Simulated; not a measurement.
Task: ZnSiP2 (chalcopyrite, space group No. 122) is relaxed with HSE06 in a plane-wave PAW code. What lattice parameters of the conventional cell result?

Result: a = 5.403 Å, c = 10.465 Å.

Task: Give the free coordinates with the occupied sites.

Result: In one choice of origin and axes:

```json
[
 {"atom": "Zn", "site": "4a", "symmetry": "-4..", "x": "0.0000", "y": "0.0000", "z": "0.0000"},
 {"atom": "Si", "site": "4b", "symmetry": "-4..", "x": "0.0000", "y": "0.0000", "z": "0.5000"},
 {"atom": "P", "site": "8d", "symmetry": ".2.", "x": "0.2500", "y": "0.2301", "z": "0.3750"}
]
```

Task: Is it a metal or does it have a gap at this level?

Result: A gap of 2.00 eV, direct.

Measured, for comparison: gap (eV) 2.10 [single crystal, optical; temperature not stated; as given in Aaron D. Martinez, Emily L. Warren, Prashun Gorai et al., Energy & Environmental Science (2015), arXiv:1506.05371] against 2.00; a (Å) 5.399 [room temperature; 293 K; as given in Aaron D. Martinez, Emily L. Warren, Prashun Gorai et al., Energy & Environmental Science (2015), arXiv:1506.05371] against 5.403; c (Å) 10.450 [room temperature; 293 K; as given in Aaron D. Martinez, Emily L. Warren, Prashun Gorai et al., Energy & Environmental Science (2015), arXiv:1506.05371] against 10.465. The calculation is for a static lattice.

Space group I-42d (chalcopyrite). The cell was relaxed with HSE06 under the symmetry of its start. The hybrid was solved on a coarse mesh, the path and, where they were found, the r²SCAN edge points; its band edges are the extreme levels among these.

Potentials: the later of the program's two PAW sets.
